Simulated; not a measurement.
# HSF (singlet): B2PLYP, RPA-PBE over vertical spin and charge gaps and displaced geometries, cc-pVDZ

Aim: run HSF (singlet) with these functionals over vertical spin and charge gaps and displaced geometries, and hold them against the top wave-function level at the same points.

Method: cc-pVDZ, all electrons in the functionals, frozen cores in the correlation of double hybrids and RPA; program: unnamed code, Gaussian basis.

To be run: B2PLYP, RPA-PBE, at charge 0, singlet; charge 0, triplet; charge 1, doublet; displaced geometry v1; displaced geometry v2.

26 further runs of the same task are left out: 13 for a known fault of the program, 7 that didn't finish, 6 set aside as unsound or not needed.

**1. The geometry**

The geometry is a PBE0/def2-TZVP stationary point (not a proven minimum).

3 atoms, charge 0, spin multiplicity 1.

Atoms are counted from 1 here; the program's logs count them from 0.

Bond lengths: F1–S2 1.616 Å, S2–H3 1.347 Å. Angles: F1–S2–H3 96.1°.

Geometry (Å):

```
atom   x (Å)    y (Å)    z (Å)
  F1  0.0000   0.0431   1.0286
  S2  0.0000  -0.0652  -0.5838
  H3  0.0000   1.2617  -0.8153
```

No dispersion term is added.

The geometry shown and the zero of energy belong to the point charge 0, singlet. The yardstick, RCCSDT(Q), and other wave-function levels (R restricted, U unrestricted, valence and pair active spaces) come from earlier runs.

**2. B2PLYP, charge 0, singlet**

The input, in.yaml:

```yaml
crystal:
  periodic: [false, false, false]
  atoms:
    - {symbol: F, position_ang: [0.000000, 0.043080, 1.028580]}
    - {symbol: S, position_ang: [0.000000, -0.065184, -0.583802]}
    - {symbol: H, position_ang: [0.000000, 1.261654, -0.815305]}
basis:
  gaussian: {orbitals: cc-pVDZ}
hamiltonian: {xc: {name: B2PLYP}}
correlation: {electrons: outside_noble_gas}
```

Run with:

```console
$ dft run in.yaml --threads 1 --pin off --events-out ev --progress --plain --max-ram 2393MiB
```

Standard output:

```text
Functional definition: B2PLYP
  name "B2PLYP"
  cite "Grimme, J. Chem. Phys. 124, 034108 (2006) doi:10.1063/1.2148954"
  cite "Becke, Phys. Rev. A 38, 3098 (1988) doi:10.1103/PhysRevA.38.3098"
  cite "Lee, Yang & Parr, Phys. Rev. B 37, 785 (1988) doi:10.1103/PhysRevB.37.785"
  parameter a = 0.53
  parameter c = 0.27
  exchange = (1 - a)*b88_x + a*exact_x
  correlation = (1 - c)*lyp_c + c*(mp2_os + mp2_ss)
367 factors; integrals over basis functions are off by at most 7.9e-4 eV
mean field evaluation 1: about -13558.0097 eV, gradient 2.0e1 eV
mean field evaluation 2: about -13558.0131 eV, gradient 2.0e1 eV
mean field evaluation 4: about -13558.6427 eV, gradient 1.8e0 eV
mean field evaluation 8: about -13558.6484 eV, gradient 3.4e-2 eV
mean field evaluation 16: about -13558.6484 eV, gradient 8.1e-6 eV
mean field -13558.64842300 eV, -498.2711391634 hartree, gradient 8.0e-6 eV, S^2 0.000000; 0 other end points of the search recorded, 0 dependent functions left out
6 core orbitals not correlated: weight in the atoms' cores, before any rotation towards them, 1.000 or more for the frozen orbitals, at most 0.000 for the correlated occupied ones
reference -13558.64851174 eV, -498.2711424245 hartree; 7, 7 occupied and 24, 24 virtual orbitals, 367 factors
second order -10.50309393 eV of doubles, -0.00000000 eV of singles
Total energy: -13561.48434710 eV, -498.3753574518 hartree
```

It took 0.72 s on 1 thread of Arm Neoverse V1, shared host.

**3. B2PLYP, charge 0, triplet**

Edit in.yaml of step 2 so:

```diff
@@ -8,2 +8,3 @@
   gaussian: {orbitals: cc-pVDZ}
+magnetization: {spin_polarized: true, initial_magnetization: 2}
 hamiltonian: {xc: {name: B2PLYP}}
```

Same command.

Standard output:

```text
Functional definition: B2PLYP
  name "B2PLYP"
  cite "Grimme, J. Chem. Phys. 124, 034108 (2006) doi:10.1063/1.2148954"
  cite "Becke, Phys. Rev. A 38, 3098 (1988) doi:10.1103/PhysRevA.38.3098"
  cite "Lee, Yang & Parr, Phys. Rev. B 37, 785 (1988) doi:10.1103/PhysRevB.37.785"
  parameter a = 0.53
  parameter c = 0.27
  exchange = (1 - a)*b88_x + a*exact_x
  correlation = (1 - c)*lyp_c + c*(mp2_os + mp2_ss)
367 factors; integrals over basis functions are off by at most 7.9e-4 eV
mean field evaluation 1: about -13554.5375 eV, gradient 1.7e1 eV
mean field evaluation 2: about -13554.5663 eV, gradient 1.7e1 eV
mean field evaluation 4: about -13555.4938 eV, gradient 1.5e0 eV
mean field evaluation 8: about -13555.5121 eV, gradient 1.8e-1 eV
mean field evaluation 16: about -13555.5128 eV, gradient 1.0e-3 eV
mean field -13555.51283713 eV, -498.1559085081 hartree, gradient 3.2e-6 eV, S^2 2.011079; 0 other end points of the search recorded, 0 dependent functions left out
6 core orbitals not correlated: weight in the atoms' cores, before any rotation towards them, 1.000 or more for the frozen orbitals, at most 0.000 for the correlated occupied ones
reference -13555.51293163 eV, -498.1559119808 hartree; 8, 6 occupied and 23, 25 virtual orbitals, 367 factors
second order -10.26814173 eV of doubles, -0.00000000 eV of singles
Total energy: -13558.28532990 eV, -498.2577957380 hartree
```

Run time: 1.2 s. Hardware: 1 thread of Arm Neoverse V1, shared host.

From the report: ⟨S²⟩ of the determinant 2.011 (pure triplet: 2.00).

From charge 0, singlet: +308.7 kJ/mol.

**4. B2PLYP, charge 1, doublet**

Edit in.yaml of step 3 so:

```diff
@@ -8,3 +8,4 @@
   gaussian: {orbitals: cc-pVDZ}
-magnetization: {spin_polarized: true, initial_magnetization: 2}
+total_charge: 1
+magnetization: {spin_polarized: true, initial_magnetization: 1}
 hamiltonian: {xc: {name: B2PLYP}}
```

Launched as before.

Standard output:

```text
Functional definition: B2PLYP
  name "B2PLYP"
  cite "Grimme, J. Chem. Phys. 124, 034108 (2006) doi:10.1063/1.2148954"
  cite "Becke, Phys. Rev. A 38, 3098 (1988) doi:10.1103/PhysRevA.38.3098"
  cite "Lee, Yang & Parr, Phys. Rev. B 37, 785 (1988) doi:10.1103/PhysRevB.37.785"
  parameter a = 0.53
  parameter c = 0.27
  exchange = (1 - a)*b88_x + a*exact_x
  correlation = (1 - c)*lyp_c + c*(mp2_os + mp2_ss)
367 factors; integrals over basis functions are off by at most 7.9e-4 eV
mean field evaluation 1: about -13541.6147 eV, gradient 4.5e1 eV
mean field evaluation 2: about -13541.6633 eV, gradient 4.5e1 eV
mean field evaluation 4: about -13548.5364 eV, gradient 3.7e0 eV
mean field evaluation 8: about -13548.6410 eV, gradient 2.2e-1 eV
mean field evaluation 16: about -13548.6419 eV, gradient 2.6e-4 eV
mean field -13548.64187740 eV, -497.9034053951 hartree, gradient 5.3e-6 eV, S^2 0.756512; 1 other end points of the search recorded, 0 dependent functions left out
6 core orbitals not correlated: weight in the atoms' cores, before any rotation towards them, 1.000 or more for the frozen orbitals, at most 0.000 for the correlated occupied ones
reference -13548.64196124 eV, -497.9034084762 hartree; 7, 6 occupied and 24, 25 virtual orbitals, 367 factors
second order -10.31395950 eV of doubles, -0.00000000 eV of singles
Total energy: -13551.42673031 eV, -498.0057468518 hartree
```

It took 1.3 s on 1 thread of Arm Neoverse V1, shared host.

From the report: ⟨S²⟩ of the determinant 0.757 (pure doublet: 0.75).

From charge 0, singlet: +970.4 kJ/mol.

**5. B2PLYP, displaced geometry v1**

The input, in.yaml:

```yaml
crystal:
  periodic: [false, false, false]
  atoms:
    - {symbol: F, position_ang: [-0.000399, 0.052185, 1.036489]}
    - {symbol: S, position_ang: [-0.001232, -0.072222, -0.587046]}
    - {symbol: H, position_ang: [0.046732, 1.313926, -0.861162]}
basis:
  gaussian: {orbitals: cc-pVDZ}
hamiltonian: {xc: {name: B2PLYP}}
correlation: {electrons: outside_noble_gas}
```

Launched as before.

Standard output:

```text
Functional definition: B2PLYP
  name "B2PLYP"
  cite "Grimme, J. Chem. Phys. 124, 034108 (2006) doi:10.1063/1.2148954"
  cite "Becke, Phys. Rev. A 38, 3098 (1988) doi:10.1103/PhysRevA.38.3098"
  cite "Lee, Yang & Parr, Phys. Rev. B 37, 785 (1988) doi:10.1103/PhysRevB.37.785"
  parameter a = 0.53
  parameter c = 0.27
  exchange = (1 - a)*b88_x + a*exact_x
  correlation = (1 - c)*lyp_c + c*(mp2_os + mp2_ss)
366 factors; integrals over basis functions are off by at most 1.3e-3 eV
mean field evaluation 1: about -13557.9363 eV, gradient 2.0e1 eV
mean field evaluation 2: about -13557.9395 eV, gradient 2.0e1 eV
mean field evaluation 4: about -13558.6079 eV, gradient 1.8e0 eV
mean field evaluation 8: about -13558.6133 eV, gradient 3.7e-2 eV
mean field evaluation 16: about -13558.6133 eV, gradient 9.9e-6 eV
mean field -13558.61331880 eV, -498.2698491076 hartree, gradient 6.3e-7 eV, S^2 0.000000; 0 other end points of the search recorded, 0 dependent functions left out
6 core orbitals not correlated: weight in the atoms' cores, before any rotation towards them, 1.000 or more for the frozen orbitals, at most 0.000 for the correlated occupied ones
reference -13558.61340740 eV, -498.2698523636 hartree; 7, 7 occupied and 24, 24 virtual orbitals, 366 factors
second order -10.57181208 eV of doubles, -0.00000000 eV of singles
Total energy: -13561.46779666 eV, -498.3747492342 hartree
```

Run time: 0.73 s. Hardware: 1 thread of Arm Neoverse V1, shared host.

From charge 0, singlet: +1.6 kJ/mol.

**6. B2PLYP, displaced geometry v2**

The input, in.yaml:

```yaml
crystal:
  periodic: [false, false, false]
  atoms:
    - {symbol: F, position_ang: [0.103236, 0.038389, 1.021375]}
    - {symbol: S, position_ang: [-0.061638, -0.061501, -0.579413]}
    - {symbol: H, position_ang: [0.014982, 1.232913, -0.819097]}
basis:
  gaussian: {orbitals: cc-pVDZ}
hamiltonian: {xc: {name: B2PLYP}}
correlation: {electrons: outside_noble_gas}
```

The command is unchanged.

Standard output:

```text
Functional definition: B2PLYP
  name "B2PLYP"
  cite "Grimme, J. Chem. Phys. 124, 034108 (2006) doi:10.1063/1.2148954"
  cite "Becke, Phys. Rev. A 38, 3098 (1988) doi:10.1103/PhysRevA.38.3098"
  cite "Lee, Yang & Parr, Phys. Rev. B 37, 785 (1988) doi:10.1103/PhysRevB.37.785"
  parameter a = 0.53
  parameter c = 0.27
  exchange = (1 - a)*b88_x + a*exact_x
  correlation = (1 - c)*lyp_c + c*(mp2_os + mp2_ss)
367 factors; integrals over basis functions are off by at most 7.5e-4 eV
mean field evaluation 1: about -13558.0058 eV, gradient 2.0e1 eV
mean field evaluation 2: about -13558.0092 eV, gradient 2.0e1 eV
mean field evaluation 4: about -13558.6228 eV, gradient 1.8e0 eV
mean field evaluation 8: about -13558.6286 eV, gradient 3.4e-2 eV
mean field evaluation 16: about -13558.6286 eV, gradient 7.5e-6 eV
mean field -13558.62863415 eV, -498.2704119363 hartree, gradient 7.5e-6 eV, S^2 0.000000; 0 other end points of the search recorded, 0 dependent functions left out
6 core orbitals not correlated: weight in the atoms' cores, before any rotation towards them, 1.000 or more for the frozen orbitals, at most 0.000 for the correlated occupied ones
reference -13558.62872300 eV, -498.2704152015 hartree; 7, 7 occupied and 24, 24 virtual orbitals, 367 factors
second order -10.48021532 eV of doubles, -0.00000000 eV of singles
Total energy: -13561.45838113 eV, -498.3744032200 hartree
```

Run time: 0.72 s. Hardware: 1 thread of Arm Neoverse V1, shared host.

From charge 0, singlet: +2.5 kJ/mol.

**7. RPA-PBE, charge 0, singlet**

The input, in.yaml:

```yaml
crystal:
  periodic: [false, false, false]
  atoms:
    - {symbol: F, position_ang: [0.000000, 0.043080, 1.028580]}
    - {symbol: S, position_ang: [0.000000, -0.065184, -0.583802]}
    - {symbol: H, position_ang: [0.000000, 1.261654, -0.815305]}
basis:
  gaussian: {orbitals: cc-pVDZ}
hamiltonian: {xc: {name: PBE}}
correlation: {method: rpa, electrons: outside_noble_gas}
```

Launched as before.

Standard output:

```text
Functional definition: PBE
  name "PBE"
  cite "Perdew, Burke & Ernzerhof, Phys. Rev. Lett. 77, 3865 (1996) doi:10.1103/PhysRevLett.77.3865"
  parent pbe
  parameter kappa = 0.804
  parameter beta = 0.06672455060314922
  exchange = pbe_x(kappa = kappa, mu = beta*pi^2/3)
  correlation = pbe_c(beta = beta)
367 factors; integrals over basis functions are off by at most 7.9e-4 eV
mean field evaluation 1: about -13559.2768 eV, gradient 2.2e1 eV
mean field evaluation 2: about -13559.2757 eV, gradient 2.2e1 eV
mean field evaluation 4: about -13559.9489 eV, gradient 5.7e0 eV
mean field evaluation 8: about -13560.0304 eV, gradient 6.0e-2 eV
mean field evaluation 16: about -13560.0305 eV, gradient 1.2e-6 eV
mean field -13560.03045040 eV, -498.3219277334 hartree, gradient 1.2e-6 eV, S^2 0.000000; 0 other end points of the search recorded, 0 dependent functions left out
6 core orbitals not correlated: weight in the atoms' cores, before any rotation towards them, 1.000 or more for the frozen orbitals, at most 0.000 for the correlated occupied ones
reference -13537.30631040 eV, -497.4868309913 hartree; 7, 7 occupied and 24, 24 virtual orbitals, 367 factors
Total energy: -13550.96474406 eV, -497.9887691702 hartree
```

Run time: 0.69 s. Hardware: 1 thread of Arm Neoverse V1, shared host.

**8. RPA-PBE, charge 0, triplet**

Edit in.yaml of step 7 so:

```diff
@@ -8,2 +8,3 @@
   gaussian: {orbitals: cc-pVDZ}
+magnetization: {spin_polarized: true, initial_magnetization: 2}
 hamiltonian: {xc: {name: PBE}}
```

Launched as before.

Standard output:

```text
Functional definition: PBE
  name "PBE"
  cite "Perdew, Burke & Ernzerhof, Phys. Rev. Lett. 77, 3865 (1996) doi:10.1103/PhysRevLett.77.3865"
  parent pbe
  parameter kappa = 0.804
  parameter beta = 0.06672455060314922
  exchange = pbe_x(kappa = kappa, mu = beta*pi^2/3)
  correlation = pbe_c(beta = beta)
367 factors; integrals over basis functions are off by at most 7.9e-4 eV
mean field evaluation 1: about -13556.0423 eV, gradient 1.8e1 eV
mean field evaluation 2: about -13556.0410 eV, gradient 1.8e1 eV
mean field evaluation 4: about -13556.8732 eV, gradient 6.0e0 eV
mean field evaluation 8: about -13557.0639 eV, gradient 5.5e-2 eV
mean field evaluation 16: about -13557.0639 eV, gradient 8.6e-6 eV
mean field -13557.06387256 eV, -498.2129080085 hartree, gradient 6.3e-7 eV, S^2 2.003094; 0 other end points of the search recorded, 0 dependent functions left out
6 core orbitals not correlated: weight in the atoms' cores, before any rotation towards them, 1.000 or more for the frozen orbitals, at most 0.000 for the correlated occupied ones
reference -13534.08632895 eV, -497.3684988556 hartree; 8, 6 occupied and 23, 25 virtual orbitals, 367 factors
Total energy: -13547.65621413 eV, -497.8671829383 hartree
```

It took 0.93 s on 1 thread of Arm Neoverse V1, shared host.

From the report: ⟨S²⟩ of the determinant 2.003 (pure triplet: 2.00).

From charge 0, singlet: +319.2 kJ/mol.

**9. RPA-PBE, charge 1, doublet**

Edit in.yaml of step 8 so:

```diff
@@ -8,3 +8,4 @@
   gaussian: {orbitals: cc-pVDZ}
-magnetization: {spin_polarized: true, initial_magnetization: 2}
+total_charge: 1
+magnetization: {spin_polarized: true, initial_magnetization: 1}
 hamiltonian: {xc: {name: PBE}}
```

Same command.

Standard output:

```text
Functional definition: PBE
  name "PBE"
  cite "Perdew, Burke & Ernzerhof, Phys. Rev. Lett. 77, 3865 (1996) doi:10.1103/PhysRevLett.77.3865"
  parent pbe
  parameter kappa = 0.804
  parameter beta = 0.06672455060314922
  exchange = pbe_x(kappa = kappa, mu = beta*pi^2/3)
  correlation = pbe_c(beta = beta)
367 factors; integrals over basis functions are off by at most 7.9e-4 eV
mean field evaluation 1: about -13538.8465 eV, gradient 5.7e1 eV
mean field evaluation 2: about -13538.8405 eV, gradient 5.7e1 eV
mean field evaluation 4: about -13549.0172 eV, gradient 1.3e1 eV
mean field evaluation 8: about -13550.0658 eV, gradient 2.5e-1 eV
mean field evaluation 16: about -13550.0619 eV, gradient 4.0e-5 eV
mean field evaluation 32: about -13524.4662 eV, gradient 2.2e1 eV
mean field -13550.06189480 eV, -497.9555900720 hartree, gradient 1.5e-6 eV, S^2 0.752280; 0 other end points of the search recorded, 0 dependent functions left out
6 core orbitals not correlated: weight in the atoms' cores, before any rotation towards them, 1.000 or more for the frozen orbitals, at most 0.000 for the correlated occupied ones
reference -13527.46624546 eV, -497.1252152746 hartree; 7, 6 occupied and 24, 25 virtual orbitals, 367 factors
Total energy: -13541.03970521 eV, -497.6240307199 hartree
```

Wall time 1.1 s (1 thread of Arm Neoverse V1, shared host).

From the report: ⟨S²⟩ of the determinant 0.752 (pure doublet: 0.75).

From charge 0, singlet: +957.6 kJ/mol.

**10. RPA-PBE, displaced geometry v1**

The input, in.yaml:

```yaml
crystal:
  periodic: [false, false, false]
  atoms:
    - {symbol: F, position_ang: [-0.000399, 0.052185, 1.036489]}
    - {symbol: S, position_ang: [-0.001232, -0.072222, -0.587046]}
    - {symbol: H, position_ang: [0.046732, 1.313926, -0.861162]}
basis:
  gaussian: {orbitals: cc-pVDZ}
hamiltonian: {xc: {name: PBE}}
correlation: {method: rpa, electrons: outside_noble_gas}
```

Same command.

Standard output:

```text
Functional definition: PBE
  name "PBE"
  cite "Perdew, Burke & Ernzerhof, Phys. Rev. Lett. 77, 3865 (1996) doi:10.1103/PhysRevLett.77.3865"
  parent pbe
  parameter kappa = 0.804
  parameter beta = 0.06672455060314922
  exchange = pbe_x(kappa = kappa, mu = beta*pi^2/3)
  correlation = pbe_c(beta = beta)
366 factors; integrals over basis functions are off by at most 1.3e-3 eV
mean field evaluation 1: about -13559.2858 eV, gradient 2.2e1 eV
mean field evaluation 2: about -13559.2849 eV, gradient 2.2e1 eV
mean field evaluation 4: about -13559.9705 eV, gradient 5.6e0 eV
mean field evaluation 8: about -13560.0485 eV, gradient 4.6e-2 eV
mean field evaluation 16: about -13560.0485 eV, gradient 1.4e-6 eV
mean field -13560.04852477 eV, -498.3225919545 hartree, gradient 1.4e-6 eV, S^2 0.000000; 0 other end points of the search recorded, 0 dependent functions left out
6 core orbitals not correlated: weight in the atoms' cores, before any rotation towards them, 1.000 or more for the frozen orbitals, at most 0.000 for the correlated occupied ones
reference -13537.22333381 eV, -497.4837816579 hartree; 7, 7 occupied and 24, 24 virtual orbitals, 366 factors
Total energy: -13550.96956720 eV, -497.9889464177 hartree
```

Run time: 0.69 s. Hardware: 1 thread of Arm Neoverse V1, shared host.

From charge 0, singlet: -0.5 kJ/mol.

**11. RPA-PBE, displaced geometry v2**

The input, in.yaml:

```yaml
crystal:
  periodic: [false, false, false]
  atoms:
    - {symbol: F, position_ang: [0.103236, 0.038389, 1.021375]}
    - {symbol: S, position_ang: [-0.061638, -0.061501, -0.579413]}
    - {symbol: H, position_ang: [0.014982, 1.232913, -0.819097]}
basis:
  gaussian: {orbitals: cc-pVDZ}
hamiltonian: {xc: {name: PBE}}
correlation: {method: rpa, electrons: outside_noble_gas}
```

The command is unchanged.

Standard output:

```text
Functional definition: PBE
  name "PBE"
  cite "Perdew, Burke & Ernzerhof, Phys. Rev. Lett. 77, 3865 (1996) doi:10.1103/PhysRevLett.77.3865"
  parent pbe
  parameter kappa = 0.804
  parameter beta = 0.06672455060314922
  exchange = pbe_x(kappa = kappa, mu = beta*pi^2/3)
  correlation = pbe_c(beta = beta)
367 factors; integrals over basis functions are off by at most 7.5e-4 eV
mean field evaluation 1: about -13559.2438 eV, gradient 2.2e1 eV
mean field evaluation 2: about -13559.2425 eV, gradient 2.2e1 eV
mean field evaluation 4: about -13559.9071 eV, gradient 5.8e0 eV
mean field evaluation 8: about -13559.9913 eV, gradient 6.0e-2 eV
mean field evaluation 16: about -13559.9913 eV, gradient 1.1e-6 eV
mean field -13559.99127347 eV, -498.3204880077 hartree, gradient 1.1e-6 eV, S^2 0.000000; 0 other end points of the search recorded, 0 dependent functions left out
6 core orbitals not correlated: weight in the atoms' cores, before any rotation towards them, 1.000 or more for the frozen orbitals, at most 0.000 for the correlated occupied ones
reference -13537.30225397 eV, -497.4866819204 hartree; 7, 7 occupied and 24, 24 virtual orbitals, 367 factors
Total energy: -13550.93003359 eV, -497.9874935842 hartree
```

It took 0.69 s on 1 thread of Arm Neoverse V1, shared host.

From charge 0, singlet: +3.3 kJ/mol.

**12. The comparison**

The yardstick is RCCSDT(Q), where the cluster series has nearly closed. It comes from earlier runs at the same points. Energies in kJ/mol, counted from charge 0, singlet; blanks weren't run or aren't comparable.

```
    level  singlet to triplet  ionisation to the doublet cation  displacement v1  displacement v2
RCCSDT(Q)               319.8                             952.4              1.3              2.7
   B2PLYP               308.7                             970.4              1.6              2.5
  RPA-PBE               319.2                             957.6             -0.5              3.3
```

Largest miss and mean time a point (RCCSDT(Q) took 11 s a point; shared hosts):

```
  level  largest miss (kJ/mol)                             where  time a point
 B2PLYP                  +18.0  ionisation to the doublet cation        0.92 s
RPA-PBE                   +5.3  ionisation to the doublet cation        0.81 s
```

**13. Results**

```
                                   quantity                                            value
              singlet to triplet, RCCSDT(Q)                                     319.8 kJ/mol
ionisation to the doublet cation, RCCSDT(Q)                                     952.4 kJ/mol
                 displacement v1, RCCSDT(Q)                                       1.3 kJ/mol
                 displacement v2, RCCSDT(Q)                                       2.7 kJ/mol
                       largest miss, B2PLYP  +18.0 kJ/mol (ionisation to the doublet cation)
                      largest miss, RPA-PBE   +5.3 kJ/mol (ionisation to the doublet cation)
```

Of the functionals, RPA-PBE keep the smallest largest miss at the points compared (at most 5.3 kJ/mol) and B2PLYP strays most (18.0 kJ/mol, at ionisation to the doublet cation). Functionals and the yardstick converge differently with the basis, so part of each miss in cc-pVDZ is the basis.
